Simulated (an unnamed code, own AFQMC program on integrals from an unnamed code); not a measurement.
**CH₂Si (triplet): quantum Monte Carlo beside coupled cluster at distance Si1–C2 = 4.973 Å, cc-pVDZ**

How near does AFQMC come to the top of the ladder for CH₂Si (triplet)?

Program: unnamed code, Gaussian basis, and an in-house AFQMC program on its integrals; all values are calculated. Level of theory: cc-pVDZ, frozen cores. These are calculated values, not measurements.

To be run: PBE (unrestricted); r2SCAN (unrestricted); PBE0 (unrestricted); B3LYP (unrestricted); wB97M-V (unrestricted); B2PLYP (unrestricted); CCSD(T) on UHF; CCSDT(Q) on UHF; Phaseless AFQMC, CISD trial on UHF; Phaseless AFQMC, single-determinant trial on UHF; CCSD(T) on ROHF; CCSDT(Q) on ROHF; Phaseless AFQMC, CISD trial on ROHF; Phaseless AFQMC, single-determinant trial on ROHF.

1 further run of the same task is left out (it didn't finish). Runs told in other sessions of the task aren't counted.

## 1. The geometry

The geometry derives from a PBE0/def2-TZVP stationary point (not a proven minimum). One bond is set to the value named and the two fragments are kept rigid.

4 atoms, charge 0, spin multiplicity 3.

Atoms are counted from 1 here; the program's logs count them from 0.

Bond lengths: Si1–H3 1.492 Å, Si1–H4 1.492 Å. Angles: H3–Si1–H4 108.7°.

## 2. PBE (unrestricted)

in.yaml reads:

```yaml
crystal:
  periodic: [false, false, false]
  atoms:
    - {symbol: Si, position_ang: [0.000000, 0.000000, 1.376694]}
    - {symbol: C, position_ang: [0.000000, 0.000000, -3.596306]}
    - {symbol: H, position_ang: [0.000000, 1.212489, 2.246670]}
    - {symbol: H, position_ang: [0.000000, -1.212489, 2.246670]}
basis:
  gaussian: {orbitals: cc-pVDZ}
magnetization: {spin_polarized: true, initial_magnetization: 2}
hamiltonian: {xc: {name: PBE}}
output: {orbitals: {seedname: orbitals}}
```

Command:

```
> dft run in.yaml --threads 1 --pin off --events-out ev --progress --plain --max-ram 1382MiB
```

The log of the run:

```text
Functional definition: PBE
  name "PBE"
  cite "Perdew, Burke & Ernzerhof, Phys. Rev. Lett. 77, 3865 (1996) doi:10.1103/PhysRevLett.77.3865"
  parent pbe
  parameter kappa = 0.804
  parameter beta = 0.06672455060314922
  exchange = pbe_x(kappa = kappa, mu = beta*pi^2/3)
  correlation = pbe_c(beta = beta)
534 factors; their error is unknown
mean field evaluation 1: about -8930.9647 eV, gradient 8.3e0 eV
mean field evaluation 2: about -8931.1647 eV, gradient 4.8e0 eV
mean field evaluation 4: about -8931.5607 eV, gradient 9.8e-1 eV
mean field evaluation 8: about -8931.5781 eV, gradient 1.6e-1 eV
mean field evaluation 16: about -8931.5667 eV, gradient 2.5e-4 eV
mean field evaluation 32: about -8931.5871 eV, gradient 2.4e-5 eV
mean field evaluation 64: about -8931.5229 eV, gradient 6.9e-2 eV
mean field evaluation 96: about -8931.5598 eV, gradient 1.1e-1 eV
mean field evaluation 128: about -8931.5830 eV, gradient 6.1e-2 eV
mean field evaluation 160: about -8929.9100 eV, gradient 6.4e0 eV
mean field evaluation 192: about -8931.5509 eV, gradient 7.9e-2 eV
mean field -8931.58714540 eV, -328.2297735463 hartree, gradient 2.6e-6 eV, S^2 2.250723; 24 other end points of the search recorded, 0 dependent functions left out
reference -8931.58717944 eV, -328.2297747971 hartree; 12, 10 occupied and 30, 32 virtual orbitals, 534 factors
Total energy: -8931.58717944 eV, -328.2297747971 hartree
```

It took 16 s on 1 thread of Intel Xeon Platinum 8259CL at 2.50GHz (Skylake/Cascade Lake), shared host.

From the report: ⟨S²⟩ of the determinant 2.251 (pure triplet: 2.00).

## 3. r2SCAN (unrestricted)

Edit in.yaml of step 2 so:

```diff
@@ -10,3 +10,2 @@
 magnetization: {spin_polarized: true, initial_magnetization: 2}
-hamiltonian: {xc: {name: PBE}}
-output: {orbitals: {seedname: orbitals}}
+hamiltonian: {xc: {name: r2SCAN}}
```

Launched as before.

The log of the run, cut to the lines that bear on the results:

```text
Functional definition: r2SCAN
  name "r2SCAN"
  cite "Furness, Kaplan, Ning, Perdew & Sun, J. Phys. Chem. Lett. 11, 8208 (2020) doi:10.1021/acs.jpclett.0c02405"
  cite "Furness, Kaplan, Ning, Perdew & Sun, J. Phys. Chem. Lett. 11, 9248 (2020) doi:10.1021/acs.jpclett.0c03077"
  parent r2scan
[...]
534 factors; their error is unknown
[...]
mean field -8936.00469322 eV, -328.3921154341 hartree, gradient 8.4e-6 eV, S^2 2.473104; 21 other end points of the search recorded, 0 dependent functions left out
reference -8936.00470419 eV, -328.3921158375 hartree; 12, 10 occupied and 30, 32 virtual orbitals, 534 factors
Total energy: -8936.00470419 eV, -328.3921158375 hartree
```

Wall time 73 s (1 thread of Intel Xeon Platinum 8259CL at 2.50GHz (Skylake/Cascade Lake), shared host).

From the report: ⟨S²⟩ of the determinant 2.473 (pure triplet: 2.00).

## 4. PBE0 (unrestricted)

Edit in.yaml of step 3 so:

```diff
@@ -10,2 +10,3 @@
 magnetization: {spin_polarized: true, initial_magnetization: 2}
-hamiltonian: {xc: {name: r2SCAN}}
+hamiltonian: {xc: {name: PBE0}}
+output: {orbitals: {seedname: orbitals}}
```

Launched as before.

The log of the run, cut to the lines that bear on the results:

```text
Functional definition: PBE0
  name "PBE0"
  cite "Adamo & Barone, J. Chem. Phys. 110, 6158 (1999) doi:10.1063/1.478522"
  cite "Perdew, Burke & Ernzerhof, Phys. Rev. Lett. 77, 3865 (1996) doi:10.1103/PhysRevLett.77.3865"
  parent pbe
[...]
404 factors; integrals over basis functions are off by at most 1.2e-3 eV
[...]
mean field -8932.71024417 eV, -328.2710466646 hartree, gradient 3.6e-6 eV, S^2 2.316658; 11 other end points of the search recorded, 0 dependent functions left out
reference -8932.71026963 eV, -328.2710476005 hartree; 12, 10 occupied and 30, 32 virtual orbitals, 404 factors
Total energy: -8932.71026963 eV, -328.2710476005 hartree
```

Wall time 10 s (1 thread of Intel Xeon Platinum 8259CL at 2.50GHz (Skylake/Cascade Lake), shared host).

From the report: ⟨S²⟩ of the determinant 2.317 (pure triplet: 2.00).

## 5. B3LYP (unrestricted)

Edit in.yaml of step 4 so:

```diff
@@ -10,3 +10,2 @@
 magnetization: {spin_polarized: true, initial_magnetization: 2}
-hamiltonian: {xc: {name: PBE0}}
-output: {orbitals: {seedname: orbitals}}
+hamiltonian: {xc: {name: B3LYP}}
```

Launched as before.

The log of the run, cut to the lines that bear on the results:

```text
Functional definition: B3LYP
  name "B3LYP"
  cite "Stephens, Devlin, Chabalowski & Frisch, J. Phys. Chem. 98, 11623 (1994) doi:10.1021/j100096a001"
  cite "Becke, Phys. Rev. A 38, 3098 (1988) doi:10.1103/PhysRevA.38.3098"
  cite "Lee, Yang & Parr, Phys. Rev. B 37, 785 (1988) doi:10.1103/PhysRevB.37.785"
  cite "Vosko, Wilk & Nusair, Can. J. Phys. 58, 1200 (1980) doi:10.1139/p80-159"
[...]
404 factors; integrals over basis functions are off by at most 1.2e-3 eV
[...]
mean field -8938.26075271 eV, -328.4750240915 hartree, gradient 2.7e-6 eV, S^2 2.138028; 7 other end points of the search recorded, 0 dependent functions left out
reference -8938.26098761 eV, -328.4750327239 hartree; 12, 10 occupied and 30, 32 virtual orbitals, 404 factors
Total energy: -8938.26098761 eV, -328.4750327239 hartree
```

Wall time 4.4 s (1 thread of Intel Xeon Platinum 8259CL at 2.50GHz (Skylake/Cascade Lake), shared host).

From the report: ⟨S²⟩ of the determinant 2.138 (pure triplet: 2.00).

## 6. wB97M-V (unrestricted)

Edit in.yaml of step 5 so:

```diff
@@ -10,2 +10,3 @@
 magnetization: {spin_polarized: true, initial_magnetization: 2}
-hamiltonian: {xc: {name: B3LYP}}
+hamiltonian: {xc: {name: wB97M-V}}
+output: {orbitals: {seedname: orbitals}}
```

Same command.

The log of the run, cut to the lines that bear on the results:

```text
Functional definition: wB97M-V
  name "wB97M-V"
  cite "Mardirossian & Head-Gordon, J. Chem. Phys. 144, 214110 (2016) doi:10.1063/1.4952647"
  cite "Becke, J. Chem. Phys. 107, 8554 (1997) doi:10.1063/1.475007"
  cite "Vydrov & Van Voorhis, J. Chem. Phys. 133, 244103 (2010) doi:10.1063/1.3521275"
  # Of w^i u^j: cxij and so on, Table III.
[...]
  gx(w, u) = 1 - cx + cx01*u + cx10*w
  gss(w, u) = css00 + css04*u^4 + css10*w + css20*w^2 + css43*w^4*u^3
  gos(w, u) = cos00 + cos10*w + (cos20 + cos21*u)*w^2 + (cos60 + cos61*u)*w^6
[...]
      + integral(e_c_pw_mod_opposite_spin*gos(b97_w_opposite, b97_u_opposite)) + vv10(b, c)
404 factors; integrals over basis functions are off by at most 1.2e-3 eV
142 factors; integrals over basis functions are off by at most 5.5e-5 eV
[...]
mean field -8936.48940843 eV, -328.4099283898 hartree, gradient 4.1e-6 eV, S^2 2.001401; 4 other end points of the search recorded, 0 dependent functions left out
reference -8936.48944693 eV, -328.4099298045 hartree; 12, 10 occupied and 30, 32 virtual orbitals, 404 factors
Total energy: -8936.48944693 eV, -328.4099298045 hartree
```

It took 25 s on 1 thread of Intel Xeon Platinum 8259CL at 2.50GHz (Skylake/Cascade Lake), shared host.

From the report: ⟨S²⟩ of the determinant 2.001 (pure triplet: 2.00).

## 7. B2PLYP (unrestricted)

Edit in.yaml of step 6 so:

```diff
@@ -10,3 +10,3 @@
 magnetization: {spin_polarized: true, initial_magnetization: 2}
-hamiltonian: {xc: {name: wB97M-V}}
-output: {orbitals: {seedname: orbitals}}
+hamiltonian: {xc: {name: B2PLYP}}
+correlation: {electrons: outside_noble_gas}
```

Same command.

The log of the run, cut to the lines that bear on the results:

```text
Functional definition: B2PLYP
  name "B2PLYP"
  cite "Grimme, J. Chem. Phys. 124, 034108 (2006) doi:10.1063/1.2148954"
  cite "Becke, Phys. Rev. A 38, 3098 (1988) doi:10.1103/PhysRevA.38.3098"
  cite "Lee, Yang & Parr, Phys. Rev. B 37, 785 (1988) doi:10.1103/PhysRevB.37.785"
[...]
404 factors; integrals over basis functions are off by at most 1.2e-3 eV
[...]
mean field -8931.84301862 eV, -328.2391767135 hartree, gradient 3.6e-8 eV, S^2 2.328382; 10 other end points of the search recorded, 0 dependent functions left out
6 core orbitals not correlated: weight in the atoms' cores, before any rotation towards them, 1.000 or more for the frozen orbitals, at most 0.000 for the correlated occupied ones
reference -8931.84316589 eV, -328.2391821258 hartree; 6, 4 occupied and 30, 32 virtual orbitals, 404 factors
second order -4.52986565 eV of doubles, -0.00000000 eV of singles
Total energy: -8933.06622962 eV, -328.2841288887 hartree
```

Run time: 10 s. Hardware: 1 thread of Intel Xeon Platinum 8259CL at 2.50GHz (Skylake/Cascade Lake), shared host.

From the report: ⟨S²⟩ of the determinant 2.328 (pure triplet: 2.00).

## 8. CCSD(T) on UHF

Edit in.yaml of step 7 so:

```diff
@@ -10,3 +10,2 @@
 magnetization: {spin_polarized: true, initial_magnetization: 2}
-hamiltonian: {xc: {name: B2PLYP}}
-correlation: {electrons: outside_noble_gas}
+correlation: {method: ccsd_t, electrons: outside_noble_gas, hamiltonian_folder: ham}
```

Launched as before.

The log of the run, cut to the lines that bear on the results:

```text
Functional definition: HF
  name "HF"
  cite "Fock, Z. Phys. 61, 126 (1930) doi:10.1007/BF01340294"
  parent pbe
[...]
404 factors; integrals over basis functions are off by at most 1.2e-3 eV
[...]
mean field -8917.36433442 eV, -327.7070948832 hartree, gradient 1.4e-6 eV, S^2 2.566752; 48 other end points of the search recorded, 0 dependent functions left out
determinant -8917.36433442 eV, -327.7070948832 hartree, with singles and doubles -8922.22001872 eV, -327.8855379902 hartree
determinant -8917.36432276 eV, -327.7070944546 hartree, with singles and doubles -8922.22001701 eV, -327.8855379272 hartree
determinant -8917.34902073 eV, -327.7065321156 hartree, with singles and doubles -8922.20194317 eV, -327.8848737257 hartree
determinant -8917.34886484 eV, -327.7065263868 hartree, with singles and doubles -8922.20060842 eV, -327.8848246745 hartree
[...]
determinant -8917.34886484 eV, -327.7065263868 hartree, with singles and doubles -8922.25406351 eV, -327.8867891128 hartree
determinant -8917.11980415 eV, -327.6981085617 hartree, with singles and doubles -8922.27032027 eV, -327.8873865377 hartree
determinant -8917.11860759 eV, -327.6980645888 hartree, with singles and doubles -8922.26937422 eV, -327.8873517712 hartree
determinant -8917.14800669 eV, -327.6991449859 hartree, with singles and doubles -8922.29290566 eV, -327.8882165356 hartree
6 core orbitals not correlated: weight in the atoms' cores, before any rotation towards them, 1.000 or more for the frozen orbitals, at most 0.000 for the correlated occupied ones
reference -8917.36433442 eV, -327.7070948832 hartree; 6, 4 occupied and 30, 32 virtual orbitals, 404 factors
second order -3.49740238 eV of doubles, -0.00000000 eV of singles
cycle   1  -4.91306750 eV  change    2.8e-6 eV  update   5.0e-6
perturbative correction -0.08801545 eV, -0.0032345080 hartree
Total energy: -8922.36541737 eV, -327.8908812918 hartree
```

It took 32 s on 1 thread of Intel Xeon Platinum 8259CL at 2.50GHz (Skylake/Cascade Lake), shared host.

From the report: ⟨S²⟩ of the determinant 2.567 (pure triplet: 2.00); correlation -5.0011 eV; T1 0.096; largest double amplitude 0.14. The determinant of CCSD(T) (⟨S²⟩ 2.57) is far from a pure spin state, so its energy mixes those of several spin states; high orders of coupled cluster remove much of that, low ones don't.

This run also writes the integrals to the folder ham.

## 9. CCSDT(Q) on UHF

Edit in.yaml of step 8 so:

```diff
@@ -10,2 +10,2 @@
 magnetization: {spin_polarized: true, initial_magnetization: 2}
-correlation: {method: ccsd_t, electrons: outside_noble_gas, hamiltonian_folder: ham}
+correlation: {method: ccsdt_q, electrons: outside_noble_gas}
```

The command is unchanged.

The log of the run, cut to the lines that bear on the results:

```text
Functional definition: HF
  name "HF"
  cite "Fock, Z. Phys. 61, 126 (1930) doi:10.1007/BF01340294"
  parent pbe
[...]
745 factors; integrals over basis functions are off by at most 1.6e-7 eV
[...]
mean field -8917.36437582 eV, -327.7070964047 hartree, gradient 2.0e-6 eV, S^2 2.566753; 52 other end points of the search recorded, 0 dependent functions left out
determinant -8917.36437582 eV, -327.7070964047 hartree, with singles and doubles -8922.22004394 eV, -327.8855389168 hartree
determinant -8917.36436437 eV, -327.7070959840 hartree, with singles and doubles -8922.22004138 eV, -327.8855388226 hartree
determinant -8917.34907697 eV, -327.7065341823 hartree, with singles and doubles -8922.20200982 eV, -327.8848761753 hartree
determinant -8917.34892017 eV, -327.7065284199 hartree, with singles and doubles -8922.20067518 eV, -327.8848271282 hartree
[...]
determinant -8917.11986187 eV, -327.6981106829 hartree, with singles and doubles -8922.27039399 eV, -327.8873892470 hartree
determinant -8917.11866417 eV, -327.6980666682 hartree, with singles and doubles -8922.26944738 eV, -327.8873544598 hartree
determinant -8917.14804661 eV, -327.6991464530 hartree, with singles and doubles -8922.29296595 eV, -327.8882187514 hartree
6 core orbitals not correlated: weight in the atoms' cores, before any rotation towards them, 1.000 or more for the frozen orbitals, at most 0.000 for the correlated occupied ones
reference -8917.36437582 eV, -327.7070964047 hartree; 6, 4 occupied and 30, 32 virtual orbitals, 745 factors
second order -3.49743642 eV of doubles, -0.00000000 eV of singles
cycle   1  -4.34771817 eV  change   -8.5e-1 eV  update   7.7e-2
[...]
cycle  41  -5.03838114 eV  change   -6.8e-8 eV  update   9.0e-7
perturbative correction -0.00381639 eV, -0.0001402498 hartree
Total energy: -8922.40657335 eV, -327.8923937461 hartree
```

It took 2.2 min on 1 thread of Intel Xeon Platinum 8259CL at 2.50GHz (Skylake/Cascade Lake), shared host; peak memory 0.5 GiB.

From the report: ⟨S²⟩ of the determinant 2.567 (pure triplet: 2.00); correlation -5.0422 eV; T1 0.112; largest double amplitude 0.17. The determinant of CCSDT(Q) (⟨S²⟩ 2.57) is far from a pure spin state, so its energy mixes those of several spin states; high orders of coupled cluster remove much of that, low ones don't.

## 10. Phaseless AFQMC, CISD trial on UHF

It reads the integrals that the CCSD(T) run on this determinant wrote.

Command:

```
> afqmc ham --method phaseless --trial cisd --walkers 60 --populations 1 --least-time 40 --time-step 0.005 --steps-per-block 50 --equilibration-blocks 40 --max-blocks 300 --target-error 0.00076 --factor-cut 1e-05 --start spin_pure --seed 5312 --release-times 0.24,0.51,0.99,1.62,2.4 --release-step 0.03 --release-every 4 --taylor-order 6
```

The log of the run:

```text
orbitals 36  electrons 6 4  factors 232 of 404
reference energy -327.70709488 Eh
CCSD correlation -0.18055158 Eh in 19 cycles, weight of the determinant in the CISD state 0.7193
energy of the start -327.853041 Eh
 block  time / (1/Eh)  mean weight  energy / Eh
     1     0.250  0.9998  -327.865056
     2     0.500  1.0010  -327.874516
     3     0.750  0.9998  -327.879245
     4     1.000  1.0023  -327.884749
     5     1.250  1.0009  -327.885659
     6     1.500  0.9997  -327.883297
     7     1.750  0.9999  -327.886554
     8     2.000  1.0018  -327.888883
     9     2.250  0.9989  -327.884773
    10     2.500  0.9982  -327.886191
    11     2.750  0.9997  -327.889028
    16     4.000  0.9994  -327.895198
    21     5.250  1.0021  -327.888324
    26     6.500  1.0015  -327.889873
    31     7.750  0.9986  -327.886743
    36     9.000  0.9998  -327.888399
    41    10.250  0.9997  -327.896326
    46    11.500  0.9950  -327.897761
    51    12.750  1.0001  -327.893044
    56    14.000  0.9996  -327.889718
    61    15.250  1.0016  -327.887900
    66    16.500  1.0001  -327.897782
    71    17.750  0.9972  -327.891098
    76    19.000  0.9972  -327.893915
    81    20.250  0.9995  -327.895082
    86    21.500  0.9995  -327.895381
    91    22.750  1.0008  -327.899728
    96    24.000  0.9992  -327.893702
   101    25.250  0.9981  -327.892731
   106    26.500  1.0001  -327.893649
   111    27.750  1.0002  -327.896527
   116    29.000  0.9953  -327.884147
   121    30.250  0.9995  -327.895773
   126    31.500  0.9983  -327.889485
   131    32.750  1.0011  -327.894918
   136    34.000  1.0005  -327.890228
   141    35.250  1.0004  -327.891198
   146    36.500  0.9974  -327.893376
   151    37.750  0.9975  -327.888861
   156    39.000  0.9985  -327.893026
   161    40.250  0.9982  -327.889468
   166    41.500  0.9993  -327.888971
   171    42.750  0.9986  -327.898979
   176    44.000  1.0017  -327.889705
   181    45.250  1.0006  -327.885853
   186    46.500  1.0019  -327.887675
   191    47.750  1.0020  -327.888860
   196    49.000  0.9982  -327.889712
blocks merged  error / Eh  count
     1  0.000293  160
     2  0.000350  80
     4  0.000397  40
     8  0.000444  20
    16  0.000492  10
released: time / (1/Eh)  energy / Eh  error  mean overlap
  0.24  -327.891291  0.000767  1.0096
  0.51  -327.891180  0.000679  1.0213
  0.99  -327.892277  0.000854  1.0108
  1.62  -327.893210  0.001082  0.9918
  2.40  -327.893544  0.001205  0.9997
energy -327.891667 +/- 0.000444 Eh
```

Energy -8922.3868 ± 0.0121 eV. Caveats: constraint bias not in the error.

## 11. Phaseless AFQMC, single-determinant trial on UHF

It reads the integrals that the CCSD(T) run on this determinant wrote.

Command:

```
> afqmc ham --method phaseless --trial hf --walkers 120 --populations 1 --least-time 40 --time-step 0.005 --steps-per-block 20 --equilibration-blocks 160 --max-blocks 600 --target-error 0.00228 --factor-cut 1e-05 --start spin_pure --seed 9916 --taylor-order 6
```

The log of the run:

```text
orbitals 36  electrons 6 4  factors 232 of 404
reference energy -327.70709488 Eh
CCSD correlation -0.18055158 Eh in 19 cycles, weight of the determinant in the CISD state 0.7193
energy of the start -327.710749 Eh
 block  time / (1/Eh)  mean weight  energy / Eh
     1     0.100  1.0002  -327.740338
     2     0.200  1.0009  -327.764468
     3     0.300  1.0009  -327.782595
     4     0.400  1.0010  -327.805224
     5     0.500  1.0013  -327.810799
     6     0.600  1.0009  -327.819504
     7     0.700  1.0003  -327.828769
     8     0.800  1.0017  -327.832041
     9     0.900  0.9999  -327.843402
    10     1.000  1.0008  -327.843666
    15     1.500  0.9998  -327.858460
    29     2.900  1.0003  -327.873439
    43     4.300  0.9995  -327.877351
    57     5.700  0.9994  -327.886912
    71     7.100  1.0002  -327.901501
    85     8.500  1.0005  -327.894624
    99     9.900  1.0020  -327.904459
   113    11.300  0.9997  -327.906093
   127    12.700  1.0001  -327.891397
   141    14.100  0.9998  -327.897704
   155    15.500  1.0010  -327.887740
   169    16.900  0.9977  -327.868562
   183    18.300  0.9984  -327.883676
   197    19.700  0.9996  -327.899470
   211    21.100  1.0001  -327.897310
   225    22.500  1.0018  -327.886169
   239    23.900  0.9994  -327.872475
   253    25.300  1.0011  -327.896248
   267    26.700  1.0014  -327.883733
   281    28.100  1.0010  -327.894714
   295    29.500  0.9986  -327.874847
   309    30.900  0.9991  -327.886779
   323    32.300  1.0000  -327.891214
   337    33.700  0.9996  -327.883399
   351    35.100  0.9992  -327.881026
   365    36.500  0.9993  -327.885113
   379    37.900  1.0029  -327.887828
   393    39.300  0.9989  -327.880444
   407    40.700  0.9996  -327.890379
   421    42.100  0.9996  -327.886075
   435    43.500  0.9997  -327.876563
   449    44.900  0.9996  -327.873487
   463    46.300  1.0007  -327.881913
   477    47.700  0.9991  -327.908633
   491    49.100  1.0008  -327.897204
   505    50.500  1.0000  -327.878968
   519    51.900  1.0001  -327.884765
   533    53.300  0.9994  -327.894082
   547    54.700  0.9995  -327.899743
blocks merged  error / Eh  count
     1  0.000477  400
     2  0.000625  200
     4  0.000811  100
     8  0.000974  50
    16  0.000953  25
    32  0.001065  12
energy -327.886045 +/- 0.000974 Eh
```

Energy -8922.2338 ± 0.0265 eV. Caveats: constraint bias not in the error.

(Continued in part 2 of 2.)
